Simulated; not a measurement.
## Data sheet: CdIn2Te4 (DFT)

CdIn$_{2}$Te$_{4}$:
```yaml
crystal:
  lattice:
    - [-3.18100, 3.18100, 6.29080]
    - [3.18100, -3.18100, 6.29080]
    - [3.18100, 3.18100, -6.29080]
  atoms:
    - { symbol: Cd, position: [0.00000, 0.00000, 0.00000] }
    - { symbol: In, position: [0.50000, 0.50000, 0.00000] }
    - { symbol: In, position: [0.25000, 0.75000, 0.50000] }
    - { symbol: Te, position: [0.40891, 0.90404, 0.04066] }
    - { symbol: Te, position: [0.09596, 0.13662, 0.50487] }
    - { symbol: Te, position: [0.86338, 0.36825, 0.95934] }
    - { symbol: Te, position: [0.63175, 0.59109, 0.49513] }
```

Space group I-4 (No. 82); conventional cell a = 6.3620 Å, b = 6.3620 Å, c = 12.5816 Å, α = 90.00°, β = 90.00°, γ = 90.00°.

Method: plane-wave PAW r²SCAN. Geometry: relaxed at this level of theory. Other levels are named where they apply.

### Cell and energy

```
Quantity                                                      Result
-----------------------------------------------------  -------------
Volume per atom                                             36.37 Å³
Density                                                   5.56 g/cm³
Formation energy from the elements (no fitted shifts)  -0.51 eV/atom
```

### Electronic structure

```
Property                           Result
-----------------------  ----------------
Band gap                 1.35 eV (direct)
Valence-band maximum                 at Γ
Conduction-band minimum              at Γ
```

Measured values beside these (the calculation is for a static lattice, so differences also hold thermal and zero-point effects unless the basis says static lattice):

| quantity | measured | r²SCAN | basis and source |
|---|---|---|---|
| gap (eV) | 1.26 | 1.35 (no spin–orbit coupling) | temperature not stated; as given in Sangtae Kim, Miso Lee, Changho Hong et al., Scientific Data (2020), doi:10.1038/s41597-020-00723-8 |

The first step of the workflow began from a Materials Project structure, measured or hypothetical; the Crystallography Open Database files this formula in space group No. 82, but the cells were not matched. Whether it is the stable phase at ambient conditions was not checked. Symmetry was held in the r²SCAN relaxation; its stability against distortions is not shown here. The references are the lowest solids computed at this level, not always the standard phases. Spin–orbit coupling is left out wherever it is not named.

Potentials: the earlier of the program's two PAW sets. The files were generated under PBE; for other functionals the program regenerates the frozen cores, and for LDA and PBEsol the local potential too.
